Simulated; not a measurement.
1T (CdI2-type) PtSe2, lattice parameter c

Reference value: 5.074 Å (measured, temperature not stated, zero-point anharmonic expansion removed (computed with revB86b-DF2); no thermal correction; as tabulated in Björkman (2014), arXiv:1406.2436).

| level (code) | value (Å) | difference (%) |
|---|---|---|
| LDA | 4.762 | -6.15 |
| PBE | 6.475 | +28 |
| PBE-D3(BJ) | 4.823 | -4.95 |
| r²SCAN+rVV10 | 5.263 | +3.72 |
| HSE06 | 6.560 | +29 |

The reference's temperature isn't stated, so close values are not ranked against it. Off by more than 1.75 % (a bound picked here): LDA (-6.15 %), PBE (+28 %), PBE-D3(BJ) (-4.95 %), r²SCAN+rVV10 (+3.72 %), HSE06 (+29 %). All levels keep the 1T structure. PBE and HSE06 have no dispersion term and leave the layers much too far apart.

The reference has its zero-point expansion removed but no thermal correction, while the calculations are for a static lattice, so the differences are not the levels' errors alone. A static lattice is as a rule a little smaller than the measured one.  Density-functional levels without +SOC have no spin–orbit coupling. LDA, PBE, HSE06: the cell comes from a level without a dispersion term, which matters for the spacing of layers, chains or molecules. Cutoffs and k meshes differ between the levels. The program's density-functional and Hartree–Fock values are scalar-relativistic unless marked +SOC, with PAW data made under PBE.

Differences are worked out from the printed values.

The program is a first-principles code.
